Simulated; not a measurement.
# C5H6: single points with varied inputs

Aim: run C5H6 under a spread of inputs, and see what each costs and gives.

Method: the settings change from run to run; program: unnamed code, Gaussian basis.

### Step 1. The molecule

The geometry comes from an earlier relaxation with PBE0-D4 in a triple-zeta def2 set; it is a stationary point, not always the lowest conformer.

11 atoms, charge 0, spin multiplicity 1.

Atoms are counted from 1 here; the program's logs count them from 0.

Bond lengths: C1–C2 1.204 Å, C1–H6 1.064 Å, C2–C3 1.417 Å, C3–C4 1.335 Å, C3–H7 1.088 Å, C4–C5 1.485 Å, C4–H8 1.087 Å, C5–H9 1.095 Å, C5–H10 1.095 Å, C5–H11 1.091 Å. Angles: C2–C1–H6 179.5°, C1–C2–C3 178.5°, C2–C3–C4 124.1°, C2–C3–H7 116.3°, C4–C3–H7 119.5°, C3–C4–C5 124.4°, C3–C4–H8 118.4°, C5–C4–H8 117.2°, C4–C5–H9 110.9°, C4–C5–H10 110.9°, C4–C5–H11 111.7°, H9–C5–H10 106.4°, H9–C5–H11 108.4°, H10–C5–H11 108.4°.

Geometry (Å):

```xyz
11
charge 0, multiplicity 1
C    -1.4306    1.9672    1.8216
C    -0.8809    1.0492    1.2704
C    -0.2384   -0.0519    0.6529
C     0.2453   -0.0349   -0.5914
C     0.9201   -1.1850   -1.2451
H    -1.9155    2.7837    2.3014
H    -0.1465   -0.9555    1.2520
H     0.1432    0.8777   -1.1733
H     1.9381   -0.9196   -1.5484
H     0.3919   -1.4803   -2.1575
H     0.9732   -2.0507   -0.5826
```

### Step 2. PBEsol/cc-pVTZ-DK

Set apart from the defaults: charge -1, multiplicity 2.

File in.yaml:

```yaml
crystal:
  periodic: [false, false, false]
  atoms:
    - {symbol: C, position_ang: [-1.430649, 1.967218, 1.821569]}
    - {symbol: C, position_ang: [-0.880884, 1.049243, 1.270388]}
    - {symbol: C, position_ang: [-0.238371, -0.051886, 0.652855]}
    - {symbol: C, position_ang: [0.245322, -0.034931, -0.591365]}
    - {symbol: C, position_ang: [0.920115, -1.185027, -1.245075]}
    - {symbol: H, position_ang: [-1.915503, 2.783742, 2.301366]}
    - {symbol: H, position_ang: [-0.146474, -0.955508, 1.252018]}
    - {symbol: H, position_ang: [0.143249, 0.877687, -1.173254]}
    - {symbol: H, position_ang: [1.938053, -0.919580, -1.548398]}
    - {symbol: H, position_ang: [0.391906, -1.480250, -2.157481]}
    - {symbol: H, position_ang: [0.973237, -2.050698, -0.582634]}
basis:
  gaussian: {orbitals: cc-pVTZ-DK}
total_charge: -1
magnetization: {spin_polarized: true, initial_magnetization: 1}
hamiltonian: {xc: {name: PBEsol}}
```

Launch:

```
$ dft run in.yaml --threads 4 --pin off --events-out ev --progress --plain --max-ram 10444MiB
```

The log of the run:

```text
Functional definition: PBEsol
  name "PBEsol"
  cite "Perdew et al., Phys. Rev. Lett. 100, 136406 (2008) doi:10.1103/PhysRevLett.100.136406"
  cite "Perdew, Burke & Ernzerhof, Phys. Rev. Lett. 77, 3865 (1996) doi:10.1103/PhysRevLett.77.3865"
  parent pbesol
  exchange = pbesol_x
  correlation = pbesol_c
1185 factors; their error is unknown
mean field evaluation 1: about -5242.2031 eV, gradient 4.6e1 eV
mean field evaluation 2: about -5223.8294 eV, gradient 7.0e1 eV
mean field evaluation 4: about -5252.4532 eV, gradient 8.3e0 eV
mean field evaluation 8: about -5252.7994 eV, gradient 3.0e-1 eV
mean field evaluation 16: about -5252.7769 eV, gradient 2.8e-3 eV
mean field evaluation 32: about -5251.6729 eV, gradient 2.4e-1 eV
mean field -5252.77685811 eV, -193.0359890755 hartree, gradient 2.4e-5 eV, S^2 0.752199; 3 other end points of the search recorded, 0 dependent functions left out
reference -5252.77690007 eV, -193.0359906174 hartree; 19, 18 occupied and 215, 216 virtual orbitals, 1185 factors
Total energy: -5252.77690007 eV, -193.0359906174 hartree
Relativity: scalar
```

Wall time 4.3 s (4 threads of Arm Neoverse V2, shared host).

⟨S²⟩ 0.752.

### Step 3. LC-wPBE/aug-cc-pVDZ

Options: finite nuclei, the search for lower states set to full.

Edit in.yaml of step 2 so:

```diff
@@ -15,5 +15,5 @@
 basis:
-  gaussian: {orbitals: cc-pVTZ-DK}
-total_charge: -1
-magnetization: {spin_polarized: true, initial_magnetization: 1}
-hamiltonian: {xc: {name: PBEsol}}
+  gaussian: {orbitals: aug-cc-pVDZ, nuclear_model: gaussian}
+hamiltonian: {xc: {name: LC-wPBE}}
+scf: {lower_state_search: full}
+output: {forces: true}
```

Same command.

The log of the run:

```text
Functional definition: LC-wPBE
  name "LC-wPBE"
  cite "Vydrov & Scuseria, J. Chem. Phys. 125, 234109 (2006) doi:10.1063/1.2409292"
  cite "Heyd & Scuseria, J. Chem. Phys. 120, 7274 (2004) doi:10.1063/1.1668634"
  cite "Ernzerhof & Perdew, J. Chem. Phys. 109, 3313 (1998) doi:10.1063/1.476928"
  cite "Perdew, Burke & Ernzerhof, Phys. Rev. Lett. 77, 3865 (1996) doi:10.1103/PhysRevLett.77.3865"
  parent pbe
  parameter omega = 0.4/bohr
  exchange = pbe_x_sr(omega) + exact_x_lr(omega)
  correlation = pbe_c
1530 factors; their error is unknown
932 factors; integrals over basis functions are off by at most 4.7e-6 eV
mean field evaluation 1: about -5272.5913 eV, gradient 4.1e1 eV
mean field evaluation 2: about -5275.7463 eV, gradient 2.2e1 eV
mean field evaluation 4: about -5276.9366 eV, gradient 2.4e0 eV
mean field evaluation 8: about -5276.9601 eV, gradient 4.0e-2 eV
mean field evaluation 16: about -5276.9122 eV, gradient 3.1e-5 eV
mean field -5276.91221189 eV, -193.9229469673 hartree, gradient 3.1e-5 eV, S^2 0.000000; 0 other end points of the search recorded, 0 dependent functions left out
the calculation of the forces begins
reference -5276.91221190 eV, -193.9229469678 hartree; 18, 18 occupied and 151, 151 virtual orbitals, 1530 factors
Total energy: -5276.91221190 eV, -193.9229469678 hartree
Atom 0 at    -1.430649     1.967218     1.821569 Å, force    -0.048007     0.092652     0.036525 eV/Å
Atom 1 at    -0.880884     1.049243     1.270388 Å, force    -0.130435     0.240186     0.110099 eV/Å
Atom 2 at    -0.238371    -0.051886     0.652855 Å, force     0.303633    -0.445050    -0.362043 eV/Å
Atom 3 at     0.245322    -0.034931    -0.591365 Å, force    -0.089750     0.028542     0.204192 eV/Å
Atom 4 at     0.920115    -1.185027    -1.245075 Å, force     0.062468    -0.070882    -0.093909 eV/Å
Atom 5 at    -1.915503     2.783742     2.301366 Å, force    -0.129256     0.214918     0.130135 eV/Å
Atom 6 at    -0.146474    -0.955508     1.252018 Å, force     0.014550    -0.135963     0.088937 eV/Å
Atom 7 at     0.143249     0.877687    -1.173254 Å, force    -0.017725     0.171431    -0.112568 eV/Å
Atom 8 at     1.938053    -0.919580    -1.548398 Å, force     0.112235     0.046795    -0.012013 eV/Å
Atom 9 at     0.391906    -1.480250    -2.157481 Å, force    -0.080848    -0.024778    -0.088318 eV/Å
Atom 10 at     0.973237    -2.050698    -0.582634 Å, force     0.003133    -0.117850     0.098963 eV/Å
Dipole moment:     0.112506    -0.123361    -0.171924 e Å
```

Wall time 2.2 s (4 threads of Arm Neoverse V2, shared host).

Largest force 0.649 eV/Å, dipole 1.15 D.

### Step 4. PBE0-DH/STO-3G

This run has density fitting with cc-pVTZ-jkfit.

Edit in.yaml of step 3 so:

```diff
@@ -15,5 +15,4 @@
 basis:
-  gaussian: {orbitals: aug-cc-pVDZ, nuclear_model: gaussian}
-hamiltonian: {xc: {name: LC-wPBE}}
-scf: {lower_state_search: full}
+  gaussian: {orbitals: STO-3G, fitting: {mean_field: cc-pVTZ-jkfit}}
+hamiltonian: {xc: {name: PBE0-DH}}
 output: {forces: true}
```

Same command.

The log of the run:

```text
Functional definition: PBE0-DH
  name "PBE0-DH"
  cite "Brémond & Adamo, J. Chem. Phys. 135, 024106 (2011) doi:10.1063/1.3604569"
  cite "Perdew, Burke & Ernzerhof, Phys. Rev. Lett. 77, 3865 (1996) doi:10.1103/PhysRevLett.77.3865"
  parameter a = 1/2
  parameter c = 1/8
  exchange = (1 - a)*pbe_x + a*exact_x
  correlation = (1 - c)*pbe_c + c*(mp2_os + mp2_ss)
575 factors; integrals over basis functions are off by at most 8.1e-4 eV
mean field evaluation 1: about -5206.2996 eV, gradient 1.0e1 eV
mean field evaluation 2: about -5206.2989 eV, gradient 1.0e1 eV
mean field evaluation 4: about -5206.6749 eV, gradient 4.4e0 eV
mean field evaluation 8: about -5206.7241 eV, gradient 2.7e-2 eV
mean field -5206.72407126 eV, -191.3435803743 hartree, gradient 4.1e-6 eV, S^2 0.000000; 0 other end points of the search recorded, 0 dependent functions left out
5 core orbitals not correlated: weight in the atoms' cores, before any rotation towards them, 1.000 or more for the frozen orbitals, at most 0.000 for the correlated occupied ones
reference -5206.72408391 eV, -191.3435808395 hartree; 13, 13 occupied and 13, 13 virtual orbitals, 575 factors
second order -11.09004774 eV of doubles, -0.00000000 eV of singles
the calculation of the forces begins
mean field evaluation 16: about -5206.7241 eV, gradient 4.1e-6 eV
Total energy: -5208.11033988 eV, -191.3945248066 hartree
Atom 0 at    -1.430649     1.967218     1.821569 Å, force     0.432493    -0.691155    -0.462340 eV/Å
Atom 1 at    -0.880884     1.049243     1.270388 Å, force    -0.837746     1.374131     0.862443 eV/Å
Atom 2 at    -0.238371    -0.051886     0.652855 Å, force     0.447060    -0.838415    -0.364065 eV/Å
Atom 3 at     0.245322    -0.034931    -0.591365 Å, force    -0.372140     0.639044     0.358888 eV/Å
Atom 4 at     0.920115    -1.185027    -1.245075 Å, force     0.499929    -0.774059    -0.556678 eV/Å
Atom 5 at    -1.915503     2.783742     2.301366 Å, force    -0.226559     0.379594     0.225616 eV/Å
Atom 6 at    -0.146474    -0.955508     1.252018 Å, force     0.035592    -0.268378     0.157681 eV/Å
Atom 7 at     0.143249     0.877687    -1.173254 Å, force     0.015041     0.227632    -0.247424 eV/Å
Atom 8 at     1.938053    -0.919580    -1.548398 Å, force     0.116520     0.041302     0.013072 eV/Å
Atom 9 at     0.391906    -1.480250    -2.157481 Å, force    -0.095355    -0.037514    -0.070646 eV/Å
Atom 10 at     0.973237    -2.050698    -0.582634 Å, force    -0.014834    -0.052183     0.083452 eV/Å
Dipole moment:     0.073767    -0.075240    -0.117950 e Å
```

Wall time 0.8 s (4 threads of Arm Neoverse V2, shared host).

Largest force 1.826 eV/Å, dipole 0.76 D.

### Step 5. RPA/def2-SVP

Options: charge +1, multiplicity 2, atoms shaken by 0.03 Å.

File in.yaml:

```yaml
crystal:
  periodic: [false, false, false]
  atoms:
    - {symbol: C, position_ang: [-1.425116, 1.993517, 1.805323]}
    - {symbol: C, position_ang: [-0.895726, 1.022406, 1.271838]}
    - {symbol: C, position_ang: [-0.226500, -0.114558, 0.633431]}
    - {symbol: C, position_ang: [0.282779, -0.019706, -0.642160]}
    - {symbol: C, position_ang: [0.919569, -1.156595, -1.257502]}
    - {symbol: H, position_ang: [-1.960818, 2.819673, 2.274395]}
    - {symbol: H, position_ang: [-0.109476, -0.937978, 1.275514]}
    - {symbol: H, position_ang: [0.137580, 0.887733, -1.190080]}
    - {symbol: H, position_ang: [1.896276, -0.905231, -1.498703]}
    - {symbol: H, position_ang: [0.385752, -1.437178, -2.116441]}
    - {symbol: H, position_ang: [0.963406, -2.021167, -0.603310]}
basis:
  gaussian: {orbitals: def2-SVP}
total_charge: 1
magnetization: {spin_polarized: true, initial_magnetization: 1}
hamiltonian: {xc: {name: HF}}
correlation: {method: rpa}
```

The command is unchanged.

The log of the run:

```text
Functional definition: HF
  name "HF"
  cite "Fock, Z. Phys. 61, 126 (1930) doi:10.1007/BF01340294"
  parent pbe
  exchange = exact_x
  correlation = 0
1034 factors; integrals over basis functions are off by at most 1.4e-3 eV
mean field evaluation 1: about -5229.3997 eV, gradient 2.3e1 eV
mean field evaluation 2: about -5229.4088 eV, gradient 2.3e1 eV
mean field evaluation 4: about -5232.8660 eV, gradient 3.4e0 eV
mean field evaluation 8: about -5233.0220 eV, gradient 4.2e-1 eV
mean field evaluation 16: about -5233.0490 eV, gradient 9.2e-6 eV
mean field evaluation 32: about -5226.6228 eV, gradient 1.7e1 eV
mean field -5233.04900623 eV, -192.3110038909 hartree, gradient 9.2e-6 eV, S^2 0.919089; 5 other end points of the search recorded, 0 dependent functions left out
5 core orbitals not correlated: weight in the atoms' cores, before any rotation towards them, 1.000 or more for the frozen orbitals, at most 0.000 for the correlated occupied ones
reference -5233.04900623 eV, -192.3110038909 hartree; 13, 12 occupied and 82, 83 virtual orbitals, 1034 factors
Total energy: -5252.42171891 eV, -193.0229379505 hartree
```

Run time: 1.5 s. Hardware: 4 threads of Arm Neoverse V2, shared host.

⟨S²⟩ 0.919. The spin excess of 0.17 shows a contaminated determinant.

### Step 6. B97M-V/aug-cc-pVTZ

Set apart from the defaults: multiplicity 3.

File in.yaml:

```yaml
crystal:
  periodic: [false, false, false]
  atoms:
    - {symbol: C, position_ang: [-1.430649, 1.967218, 1.821569]}
    - {symbol: C, position_ang: [-0.880884, 1.049243, 1.270388]}
    - {symbol: C, position_ang: [-0.238371, -0.051886, 0.652855]}
    - {symbol: C, position_ang: [0.245322, -0.034931, -0.591365]}
    - {symbol: C, position_ang: [0.920115, -1.185027, -1.245075]}
    - {symbol: H, position_ang: [-1.915503, 2.783742, 2.301366]}
    - {symbol: H, position_ang: [-0.146474, -0.955508, 1.252018]}
    - {symbol: H, position_ang: [0.143249, 0.877687, -1.173254]}
    - {symbol: H, position_ang: [1.938053, -0.919580, -1.548398]}
    - {symbol: H, position_ang: [0.391906, -1.480250, -2.157481]}
    - {symbol: H, position_ang: [0.973237, -2.050698, -0.582634]}
basis:
  gaussian: {orbitals: aug-cc-pVTZ}
magnetization: {spin_polarized: true, initial_magnetization: 2}
hamiltonian: {xc: {name: B97M-V}}
output: {forces: true}
```

The command is unchanged.

The log of the run:

```text
Functional definition: B97M-V
  name "B97M-V"
  cite "Mardirossian & Head-Gordon, J. Chem. Phys. 142, 074111 (2015) doi:10.1063/1.4907719"
  cite "Becke, J. Chem. Phys. 107, 8554 (1997) doi:10.1063/1.475007"
  cite "Vydrov & Van Voorhis, J. Chem. Phys. 133, 244103 (2010) doi:10.1063/1.3521275"
  # Of w^i u^j: cxij and so on, Table III.
  parameter cx00 = 1.000
  parameter cx01 = 1.308
  parameter cx02 = 1.901
  parameter cx10 = 0.416
  parameter cx11 = 3.070
  parameter css00 = 1.000
  parameter css02 = -1.855
  parameter css10 = -5.668
  parameter css32 = -20.497
  parameter css42 = -20.364
  parameter cos00 = 1.000
  parameter cos01 = 1.573
  parameter cos03 = -6.298
  parameter cos10 = 2.535
  parameter cos32 = -6.427
  parameter b = 6.0
  parameter c = 0.01
  gx(w, u) = cx00 + cx01*u + cx02*u^2 + (cx10 + cx11*u)*w
  gss(w, u) = css00 + css02*u^2 + css10*w + (css32*w^3 + css42*w^4)*u^2
  gos(w, u) = cos00 + cos01*u + cos03*u^3 + cos10*w + cos32*w^3*u^2
  exchange = spin_sum(e_x_unif_s*gx(b97_w, b97_u_x))
  correlation = spin_sum(e_c_pw_mod_same_spin*gss(b97_w, b97_u_same))
      + integral(e_c_pw_mod_opposite_spin*gos(b97_w_opposite, b97_u_opposite)) + vv10(b, c)
1369 factors; their error is unknown
mean field evaluation 1: about -5266.6507 eV, gradient 4.9e1 eV
mean field evaluation 2: about -5242.6696 eV, gradient 7.4e1 eV
mean field evaluation 4: about -5278.6471 eV, gradient 9.2e0 eV
mean field evaluation 8: about -5279.1276 eV, gradient 2.1e-1 eV
mean field evaluation 16: about -5279.0873 eV, gradient 5.8e-3 eV
mean field -5279.08726601 eV, -194.0028787322 hartree, gradient 4.4e-5 eV, S^2 2.013542; 0 other end points of the search recorded, 0 dependent functions left out
the calculation of the forces begins
reference -5279.08740789 eV, -194.0028839459 hartree; 19, 17 occupied and 349, 351 virtual orbitals, 1369 factors
Total energy: -5279.08740789 eV, -194.0028839459 hartree
Atom 0 at    -1.430649     1.967218     1.821569 Å, force    -1.668204     2.865894     1.597967 eV/Å
Atom 1 at    -0.880884     1.049243     1.270388 Å, force     2.886290    -5.118618    -2.615287 eV/Å
Atom 2 at    -0.238371    -0.051886     0.652855 Å, force    -3.738623     1.976444     7.675558 eV/Å
Atom 3 at     0.245322    -0.034931    -0.591365 Å, force     2.531662     0.328247    -6.732368 eV/Å
Atom 4 at     0.920115    -1.185027    -1.245075 Å, force    -0.243759     0.329388     0.315927 eV/Å
Atom 5 at    -1.915503     2.783742     2.301366 Å, force     0.166994    -0.276151    -0.170134 eV/Å
Atom 6 at    -0.146474    -0.955508     1.252018 Å, force    -0.091420     0.271947    -0.018831 eV/Å
Atom 7 at     0.143249     0.877687    -1.173254 Å, force     0.067728    -0.284660     0.090031 eV/Å
Atom 8 at     1.938053    -0.919580    -1.548398 Å, force    -0.051794    -0.140731    -0.041065 eV/Å
Atom 9 at     0.391906    -1.480250    -2.157481 Å, force     0.133661    -0.074626     0.031944 eV/Å
Atom 10 at     0.973237    -2.050698    -0.582634 Å, force     0.007465     0.122865    -0.133742 eV/Å
Dipole moment:     0.048084    -0.057258    -0.069205 e Å
```

It took 22 s on 4 threads of Arm Neoverse V2, shared host; peak memory 0.87 GiB.

Largest force 8.763 eV/Å, dipole 0.49 D, ⟨S²⟩ 2.014.

### Step 7. B2PLYP/x2c-TZVPPall

Options: high accuracy, the search for lower states set to off.

Edit in.yaml of step 6 so:

```diff
@@ -15,5 +15,5 @@
 basis:
-  gaussian: {orbitals: aug-cc-pVTZ}
-magnetization: {spin_polarized: true, initial_magnetization: 2}
-hamiltonian: {xc: {name: B97M-V}}
-output: {forces: true}
+  gaussian: {orbitals: x2c-TZVPPall}
+hamiltonian: {xc: {name: B2PLYP}}
+accuracy: high
+scf: {lower_state_search: off}
```

The command is unchanged.

The log of the run:

```text
Functional definition: B2PLYP
  name "B2PLYP"
  cite "Grimme, J. Chem. Phys. 124, 034108 (2006) doi:10.1063/1.2148954"
  cite "Becke, Phys. Rev. A 38, 3098 (1988) doi:10.1103/PhysRevA.38.3098"
  cite "Lee, Yang & Parr, Phys. Rev. B 37, 785 (1988) doi:10.1103/PhysRevB.37.785"
  parameter a = 0.53
  parameter c = 0.27
  exchange = (1 - a)*b88_x + a*exact_x
  correlation = (1 - c)*lyp_c + c*(mp2_os + mp2_ss)
these checks for a lower state are left out or cut short: stability, starts, cluster_reference, orbital_swaps, neighbouring_geometries, increment
4097 factors; integrals over basis functions are off by at most 2.4e-8 eV
mean field evaluation 1: about -5266.7782 eV, gradient 4.8e1 eV
mean field evaluation 2: about -5266.9870 eV, gradient 4.8e1 eV
mean field evaluation 4: about -5272.4291 eV, gradient 6.1e0 eV
mean field evaluation 8: about -5272.5227 eV, gradient 5.4e-1 eV
mean field evaluation 16: about -5272.5234 eV, gradient 9.1e-5 eV
mean field -5272.52338244 eV, -193.7616604600 hartree, gradient 3.8e-8 eV, S^2 0.000000; 0 other end points of the search recorded, 0 dependent functions left out
5 core orbitals not correlated: weight in the atoms' cores, before any rotation towards them, 1.000 or more for the frozen orbitals, at most 0.000 for the correlated occupied ones
reference -5272.52341118 eV, -193.7616615160 hartree; 13, 13 occupied and 221, 221 virtual orbitals, 4097 factors
second order -26.54130191 eV of doubles, -0.00000000 eV of singles
Total energy: -5279.68956269 eV, -194.0250127268 hartree
Relativity: scalar
Checks for a lower state left out: stability, starts, cluster_reference, orbital_swaps, neighbouring_geometries, increment
```

Wall time 9 s (4 threads of Arm Neoverse V2, shared host); peak memory 1.4 GiB.

### Step 8. PBEsol/aug-cc-pVTZ

Set apart from the defaults: multiplicity 3, restricted open-shell orbitals, atoms shaken by 0.03 Å, D4 dispersion, the search for lower states set to full.

File in.yaml:

```yaml
crystal:
  periodic: [false, false, false]
  atoms:
    - {symbol: C, position_ang: [-1.422915, 1.969172, 1.841943]}
    - {symbol: C, position_ang: [-0.884344, 1.015634, 1.220274]}
    - {symbol: C, position_ang: [-0.243983, 0.006974, 0.645594]}
    - {symbol: C, position_ang: [0.264463, -0.051711, -0.592637]}
    - {symbol: C, position_ang: [0.862138, -1.133065, -1.257706]}
    - {symbol: H, position_ang: [-1.923796, 2.794494, 2.257260]}
    - {symbol: H, position_ang: [-0.127822, -0.938341, 1.239845]}
    - {symbol: H, position_ang: [0.155946, 0.831757, -1.124412]}
    - {symbol: H, position_ang: [1.899942, -0.959603, -1.599621]}
    - {symbol: H, position_ang: [0.379977, -1.494959, -2.198272]}
    - {symbol: H, position_ang: [0.990482, -2.049840, -0.573464]}
basis:
  gaussian: {orbitals: aug-cc-pVTZ}
magnetization: {spin_polarized: false, initial_magnetization: 2}
hamiltonian: {xc: {name: PBEsol}, dispersion: d4}
scf: {lower_state_search: full}
```

Same command.

The log of the run:

```text
Functional definition: PBEsol
  name "PBEsol"
  cite "Perdew et al., Phys. Rev. Lett. 100, 136406 (2008) doi:10.1103/PhysRevLett.100.136406"
  cite "Perdew, Burke & Ernzerhof, Phys. Rev. Lett. 77, 3865 (1996) doi:10.1103/PhysRevLett.77.3865"
  parent pbesol
  exchange = pbesol_x
  correlation = pbesol_c
1369 factors; their error is unknown
mean field evaluation 1: about -5230.6225 eV, gradient 8.3e1 eV
mean field evaluation 2: about -5165.8860 eV, gradient 1.6e2 eV
mean field evaluation 4: about -5244.2933 eV, gradient 3.5e1 eV
mean field evaluation 8: about -5248.5179 eV, gradient 8.6e-1 eV
mean field evaluation 16: about -5248.4834 eV, gradient 1.2e-3 eV
mean field evaluation 32: about -5248.3887 eV, gradient 4.0e0 eV
mean field evaluation 64: about -5001.0621 eV, gradient 1.7e2 eV
mean field evaluation 96: about -5004.9286 eV, gradient 1.6e2 eV
mean field evaluation 128: about -5248.4834 eV, gradient 3.6e-2 eV
mean field evaluation 160: about -5157.9703 eV, gradient 1.7e2 eV
mean field evaluation 192: about -5248.4831 eV, gradient 4.4e-1 eV
mean field evaluation 224: about -5248.4834 eV, gradient 3.0e-5 eV
mean field -5248.48339659 eV, -192.8782072747 hartree, gradient 6.9e-5 eV, S^2 2.000000; 9 other end points of the search recorded, 0 dependent functions left out
reference -5248.48349540 eV, -192.8782109060 hartree; 19, 17 occupied and 349, 351 virtual orbitals, 1369 factors
Total energy: -5248.54638296 eV, -192.8805219811 hartree
```

Wall time 33 s (4 threads of Arm Neoverse V2, shared host); peak memory 1.7 GiB.

(Continued in part 2 of 2.)
